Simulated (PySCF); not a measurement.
PySCF input (M06-2X/def2-TZVPD):

```python
from pyscf import gto, scf, dft

mol = gto.M(
    atom='''
    P     0.00516854   -0.00153424    0.11648047
    H    -0.05009241    1.03292111   -0.85964720
    H    -0.02743573   -1.00990756   -0.88755990
    ''',
    basis='def2-tzvpd',
    charge=1,
    spin=0,
    verbose=4,
)

mf = dft.RKS(mol, xc='m062x').density_fit(auxbasis='def2-universal-jkfit')
mf.grids.level = 4
mf.conv_tol = 1e-9
mf.max_cycle = 100
mf.max_memory = 1500
mf.kernel()
if not mf.converged:
    mf = mf.newton()
    mf.kernel(mf.make_rdm1())
mf.analyze()
```

Output:

```
PySCF version 2.14.0

[INPUT] verbose = 4
[INPUT] num. atoms = 3
[INPUT] num. electrons = 16
[INPUT] charge = 1
[INPUT] spin (= nelec alpha-beta = 2S) = 0
[INPUT] symmetry False subgroup None
[INPUT] Mole.unit = angstrom
[INPUT] Symbol           X                Y                Z      unit          X                Y                Z       unit  Magmom
[INPUT]  1 P      0.005168540000  -0.001534240000   0.116480470000 AA    0.009767125064  -0.002899293409   0.220116187161 Bohr   0.0
[INPUT]  2 H     -0.050092410000   1.032921110000  -0.859647200000 AA   -0.094660935819   1.951938006182  -1.624497771749 Bohr   0.0
[INPUT]  3 H     -0.027435730000  -1.009907560000  -0.887559900000 AA   -0.051846015728  -1.908448699528  -1.677245130146 Bohr   0.0

nuclear repulsion = 11.4123465785581
number of shells = 25
number of NR pGTOs = 91
number of NR cGTOs = 61
basis = def2-tzvpd
ecp = {}

******** <class 'pyscf.df.df_jk.DFRKS'> ********
method = DFRKS
initial guess = minao
damping factor = 0
level_shift factor = 0
DIIS = <class 'pyscf.scf.diis.CDIIS'>
diis_start_cycle = 1
diis_space = 8
diis_damp = 0
SCF conv_tol = 1e-09
SCF conv_tol_grad = None
SCF max_cycles = 100
direct_scf = False
XC library pyscf.dft.libxc version 7.1.2
    S. Lehtola, C. Steigemann, M. J. T. Oliveira, and M. A. L. Marques,  SoftwareX 7, 1–5 (2018)
XC functionals = m062x
    Y. Zhao and D. G. Truhlar,  Theor. Chem. Acc. 120, 215 (2008)
    Y. Zhao and D. G. Truhlar,  Theor. Chem. Acc. 120, 215 (2008)
radial grids:
    Treutler-Ahlrichs [JCP 102, 346 (1995); DOI:10.1063/1.469408] (M4) radial grids

becke partition: Becke, JCP 88, 2547 (1988); DOI:10.1063/1.454033
pruning grids: <function nwchem_prune>
grids dens level: 4
symmetrized grids: False
atomic radii adjust function: <function treutler_atomic_radii_adjust>
small_rho_cutoff = 0
Set gradient conv threshold to 3.16228e-05
Initial guess from minao.
tot grids = 60496
******** <class 'pyscf.df.df.DF'> ********
auxbasis = def2-universal-jkfit
init E= -342.286127256228
  HOMO = -0.323618631263447  LUMO = -0.210109612759744  gap/eV = 3.08874
cycle= 1 E= -342.092172054801  delta_E= 0.194  |g|= 0.302  |ddm|= 1.16
  HOMO = -0.716077129783217  LUMO = -0.484136800424601  gap/eV = 6.31142
cycle= 2 E= -342.12311778112  delta_E= -0.0309  |g|= 0.147  |ddm|= 0.585
  HOMO = -0.670917519955877  LUMO = -0.428211681751922  gap/eV = 6.60436
cycle= 3 E= -342.126919640872  delta_E= -0.0038  |g|= 0.0135  |ddm|= 0.305
  HOMO = -0.665652230420951  LUMO = -0.421017011708448  gap/eV = 6.65686
cycle= 4 E= -342.126959556177  delta_E= -3.99e-05  |g|= 0.00253  |ddm|= 0.0451
  HOMO = -0.665614603653056  LUMO = -0.421149781355695  gap/eV = 6.65223
cycle= 5 E= -342.126961555032  delta_E= -2e-06  |g|= 0.000377  |ddm|= 0.00399
  HOMO = -0.665707451872365  LUMO = -0.421219580215437  gap/eV = 6.65285
cycle= 6 E= -342.126961615754  delta_E= -6.07e-08  |g|= 6.93e-05  |ddm|= 0.000579
  HOMO = -0.665695634180272  LUMO = -0.421211178280174  gap/eV = 6.65276
cycle= 7 E= -342.126961618242  delta_E= -2.49e-09  |g|= 1.35e-05  |ddm|= 0.000104
  HOMO = -0.665698627518466  LUMO = -0.421213531644552  gap/eV = 6.65278
cycle= 8 E= -342.126961618322  delta_E= -7.97e-11  |g|= 8.4e-07  |ddm|= 2.94e-05
  HOMO = -0.66569859996682  LUMO = -0.42121344978198  gap/eV = 6.65278
Extra cycle  E= -342.126961618323  delta_E= -1.19e-12  |g|= 2.98e-07  |ddm|= 1.9e-06
converged SCF energy = -342.126961618323
**** SCF Summaries ****
Total Energy =                        -342.126961618322809
Nuclear Repulsion Energy =              11.412346578558139
One-electron Energy =                 -489.756594884445349
Two-electron Energy =                  136.217286687564410
Two-electron Coulomb Energy =          159.851087222747935
DFT Exchange-Correlation Energy =      -23.633800535183521
HOMO-LUMO gap [eV] =                     6.652779797837348
**** MO energy ****
MO #1   energy= -78.4243043194188  occ= 2
MO #2   energy= -7.23449666839426  occ= 2
MO #3   energy= -5.3523602056691   occ= 2
MO #4   energy= -5.34473832222802  occ= 2
MO #5   energy= -5.34309108616083  occ= 2
MO #6   energy= -1.01917805847056  occ= 2
MO #7   energy= -0.746476075038952 occ= 2
MO #8   energy= -0.66569859996682  occ= 2
MO #9   energy= -0.42121344978198  occ= 0
MO #10  energy= -0.20890638712963  occ= 0
MO #11  energy= -0.179743104581959 occ= 0
MO #12  energy= -0.13016662390195  occ= 0
MO #13  energy= -0.0968302747083559 occ= 0
MO #14  energy= -0.0948118143170314 occ= 0
MO #15  energy= -0.0908618873657625 occ= 0
MO #16  energy= -0.0655620356040867 occ= 0
MO #17  energy= -0.0444995793248282 occ= 0
MO #18  energy= 0.00129704588678692 occ= 0
MO #19  energy= 0.0181772834349398 occ= 0
MO #20  energy= 0.0190021147603488 occ= 0
MO #21  energy= 0.0772636191631624 occ= 0
MO #22  energy= 0.0846121180543196 occ= 0
MO #23  energy= 0.0857591351871578 occ= 0
MO #24  energy= 0.129781856578127  occ= 0
MO #25  energy= 0.163165774197553  occ= 0
MO #26  energy= 0.166255913858509  occ= 0
MO #27  energy= 0.168989677190814  occ= 0
MO #28  energy= 0.178320505483861  occ= 0
MO #29  energy= 0.199561170544222  occ= 0
MO #30  energy= 0.213412645157426  occ= 0
MO #31  energy= 0.315274293690129  occ= 0
MO #32  energy= 0.36252540729887   occ= 0
MO #33  energy= 0.469419484851381  occ= 0
MO #34  energy= 0.542475165442388  occ= 0
MO #35  energy= 0.993752475213574  occ= 0
MO #36  energy= 0.997946001990462  occ= 0
MO #37  energy= 0.998512680139582  occ= 0
MO #38  energy= 1.02476046254091   occ= 0
MO #39  energy= 1.03538816978187   occ= 0
MO #40  energy= 1.05649968274171   occ= 0
MO #41  energy= 1.05849956747053   occ= 0
MO #42  energy= 1.05985650397777   occ= 0
MO #43  energy= 1.07226619885723   occ= 0
MO #44  energy= 1.08732549352266   occ= 0
MO #45  energy= 1.17723688482465   occ= 0
MO #46  energy= 1.19737904208966   occ= 0
MO #47  energy= 1.19840251912252   occ= 0
MO #48  energy= 1.40325636337434   occ= 0
MO #49  energy= 1.46284778760212   occ= 0
MO #50  energy= 1.60544480516768   occ= 0
MO #51  energy= 1.71359938062609   occ= 0
MO #52  energy= 1.76069241973645   occ= 0
MO #53  energy= 1.89647329296702   occ= 0
MO #54  energy= 2.25692237463088   occ= 0
MO #55  energy= 2.46490676418462   occ= 0
MO #56  energy= 2.51273200231153   occ= 0
MO #57  energy= 2.57932858449949   occ= 0
MO #58  energy= 6.94815669316192   occ= 0
MO #59  energy= 7.08309023434594   occ= 0
MO #60  energy= 7.09436018209403   occ= 0
MO #61  energy= 13.8631949322017   occ= 0
 ** Mulliken pop on meta-lowdin orthogonal AOs  **
 ** Mulliken pop  **
pop of  0 P 1s            1.99997
pop of  0 P 2s            1.99747
pop of  0 P 3s            1.74537
pop of  0 P 4s            0.00928
pop of  0 P 5s            0.00030
pop of  0 P 6s            0.00006
pop of  0 P 2px           1.99977
pop of  0 P 2py           1.99995
pop of  0 P 2pz           1.99995
pop of  0 P 3px           0.00297
pop of  0 P 3py           0.99420
pop of  0 P 3pz           1.36481
pop of  0 P 4px           0.00004
pop of  0 P 4py           0.02266
pop of  0 P 4pz           0.01303
pop of  0 P 5px           0.00005
pop of  0 P 5py           0.00101
pop of  0 P 5pz           0.00034
pop of  0 P 6px           0.00000
pop of  0 P 6py           0.00048
pop of  0 P 6pz           0.00046
pop of  0 P 3dxy          0.00004
pop of  0 P 3dyz          0.02078
pop of  0 P 3dz^2         0.00899
pop of  0 P 3dxz          0.00012
pop of  0 P 3dx2-y2       0.00627
pop of  0 P 4dxy          0.00000
pop of  0 P 4dyz          0.00225
pop of  0 P 4dz^2         0.00009
pop of  0 P 4dxz          0.00000
pop of  0 P 4dx2-y2       0.00020
pop of  0 P 5dxy          0.00000
pop of  0 P 5dyz          0.00000
pop of  0 P 5dz^2         0.00001
pop of  0 P 5dxz          0.00000
pop of  0 P 5dx2-y2       0.00006
pop of  0 P 4f-3          0.00002
pop of  0 P 4f-2          0.00000
pop of  0 P 4f-1          0.00000
pop of  0 P 4f+0          0.00014
pop of  0 P 4f+1          0.00000
pop of  0 P 4f+2          0.00102
pop of  0 P 4f+3          0.00000
pop of  1 H 1s            0.87999
pop of  1 H 2s            0.01302
pop of  1 H 3s            0.00132
pop of  1 H 2px           0.00001
pop of  1 H 2py           0.00492
pop of  1 H 2pz           0.00260
pop of  1 H 3px           0.00000
pop of  1 H 3py           0.00065
pop of  1 H 3pz           0.00141
pop of  2 H 1s            0.88000
pop of  2 H 2s            0.01302
pop of  2 H 3s            0.00132
pop of  2 H 2px           0.00000
pop of  2 H 2py           0.00474
pop of  2 H 2pz           0.00279
pop of  2 H 3px           0.00001
pop of  2 H 3py           0.00068
pop of  2 H 3pz           0.00138
 ** Mulliken atomic charges  **
charge of    0P =      0.80784
charge of    1H =      0.09608
charge of    2H =      0.09607

WARN: System has nonzero charge 1; the dipole moment is origin-dependent.
Location of origin: [0. 0. 0.]

Dipole moment(X, Y, Z, Debye): -0.03628,  0.01080, -0.81787
```
